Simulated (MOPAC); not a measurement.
A run for MOPAC: PM6 on SiH, 2S+1 = 2, a spin state set in the input, which need not be the lowest, a point of a bond scan (R = 1.677 Å).

```
PM6 1SCF PRECISE CHARGE=0 UHF MS=0.5 THREADS=1
HSi

H      0.00000000 1     0.00000000 1     0.00000000 1
Si     0.00000000 1     0.00000000 1     1.67719200 1
```

It printed:

```
*******************************************************************************
 **                                                                           **
 **                              MOPAC v23.2.5                                **
 **                                                                           **
 *******************************************************************************
 ** MOPAC's Digital Object Identifier: https://doi.org/10.5281/zenodo.6511958 **
 **                                                                           **
 ** Please cite the open-source release paper for use of this MOPAC version:  **
 ** J. E. Moussa and J. J. P. Stewart (2026)                                  **
 ** MOPAC: An open-source semiempirical molecular orbital program             **
 ** J. Open Source Softw., 11(119), 8025, https://doi.org/10.21105/joss.08025 **
 *******************************************************************************

                              PM6 CALCULATION RESULTS

 *******************************************************************************
 *  PM6        - The PM6 Hamiltonian to be used
 *  UHF        - UNRESTRICTED HARTREE-FOCK CALCULATION
 *
 *
 *
 *                 CHARGE ON SYSTEM = 0
 *
 *
 *
 *  MS=        - IN MECI, MAGNETIC COMPONENT OF SPIN =  0.5
 *  PRECISE    - TIGHTER CRITERIA TO BE USED
 *  1SCF       - DO 1 SCF AND THEN STOP
 *  THREADS=1  - MULTI-THREADING NOT USED
 *  T=         - A TIME OF 172800.0 SECONDS REQUESTED
 *  DUMP=N     - RESTART FILE WRITTEN EVERY 7200.0 SECONDS REQUESTED
 *******************************************************************************
PM6 1SCF PRECISE CHARGE=0 UHF MS=0.5 THREADS=1
 HSi

   ATOM   CHEMICAL          X               Y               Z
  NUMBER   SYMBOL      (ANGSTROMS)     (ANGSTROMS)     (ANGSTROMS)

     1       H          0.00000000  *   0.00000000  *   0.00000000  *
     2      Si          0.00000000  *   0.00000000  *   1.67719200  *



          CARTESIAN COORDINATES

    NO.       ATOM           X           Y           Z

     1         H          0.0000      0.0000      0.0000
     2        Si          0.0000      0.0000      1.6772

 General Reference for PM6:
 "Optimization of Parameters for Semiempirical Methods V: Modification of NDDO Approximations
 and Application to 70 Elements", J. J. P. Stewart, J. Mol. Mod., 13, 1173-1213 (2007)
 URL: https://link.springer.com/article/10.1007/s00894-007-0233-4

           Empirical Formula: H Si  =     2 atoms



      MOLECULAR POINT GROUP   :   C*v


          UHF CALCULATION, NO. OF ALPHA ELECTRONS =    3
                           NO. OF BETA  ELECTRONS =    2

 -------------------------------------------------------------------------------
 PM6 1SCF PRECISE CHARGE=0 UHF MS=0.5 THREADS=1
 HSi



     1SCF WAS SPECIFIED, SO BFGS WAS NOT USED
     SCF FIELD WAS ACHIEVED


                              PM6 CALCULATION
                                                       MOPAC v23.2.5 Linux




          FINAL HEAT OF FORMATION =         96.13216 KCAL/MOL =     402.21697 KJ/MOL


          COSMO AREA              =         77.22 SQUARE ANGSTROMS
          COSMO VOLUME            =         63.71 CUBIC ANGSTROMS

          IONIZATION POTENTIAL    =          6.945278 EV
          ALPHA SOMO LUMO (EV)    =         -6.945 -2.377
          BETA  SOMO LUMO (EV)    =         -8.845 -2.155
          NO. OF ALPHA ELECTRONS  =          3
          NO. OF BETA  ELECTRONS  =          2
          MOLECULAR WEIGHT        =         29.0934         POINT GROUP:  C*v

          MOLECULAR DIMENSIONS (Angstroms)

            Atom       Atom       Distance
           Si     2    H     1     1.67719
           Si     2    H     1     0.00000
            H     1   Si     2     0.00000


          SCF CALCULATIONS        =          1





   ATOM   CHEMICAL          X               Y               Z
  NUMBER   SYMBOL      (ANGSTROMS)     (ANGSTROMS)     (ANGSTROMS)

     1       H          0.00000000  *   0.00000000  *   0.00000000  *
     2      Si          0.00000000  *   0.00000000  *   1.67719200  *

                             CARTESIAN COORDINATES

   1    H        0.000000000     0.000000000     0.000000000
   2   Si        0.000000000     0.000000000     1.677192000


           Empirical Formula: H Si  =     2 atoms



      MOLECULAR POINT GROUP   :   C*v


          ALPHA EIGENVALUES
 -15.95138  -9.24209  -6.94528  -2.37654   0.60797   2.09490   2.09546   2.26120
   2.27250   3.80695


           BETA EIGENVALUES
 -14.97342  -8.84508  -2.15530  -1.73781   0.74299   2.31575   2.43590   2.44331
   2.62108   3.90198


              NET ATOMIC CHARGES AND DIPOLE CONTRIBUTIONS

  ATOM NO.   TYPE          CHARGE      No. of ELECS.   s-Pop       p-Pop       d-Pop
    1          H           0.012101        0.9879     0.98790
    2         Si          -0.012101        4.0121     1.91904     2.00916     0.08390
 DIPOLE           X         Y         Z       TOTAL
 POINT-CHG.     0.000     0.000    -0.097     0.097
 HYBRID        -0.000     0.000    -0.568     0.568
 SUM           -0.000     0.000    -0.666     0.666


          ATOMIC ORBITAL ELECTRON POPULATIONS

     Atom    s        px        py        pz      x^2-y^2     xz        z^2       yz        xy
    1  H   0.98790
    2 Si   1.91904   0.99876   0.00000   1.01040   0.00012   0.00124   0.08254   0.00000   0.00000


                    (SZ)    =    0.500000
                    (S**2)  =    0.751200


          ATOMIC ORBITAL SPIN POPULATIONS

    Atom   Total    s     px     py     pz   x^2-y^2  xz     z^2    yz     xy
         Atomic
    1  H -0.0239 -0.024
    2 Si  1.0239  0.009  0.999  0.000  0.013  0.000  0.001  0.001  0.000  0.000

 **********************
 *                    *
 * JOB ENDED NORMALLY *
 *                    *
 **********************




 == MOPAC DONE ==
```

The run finished.

Cost: around 0.05 core-seconds (rough).
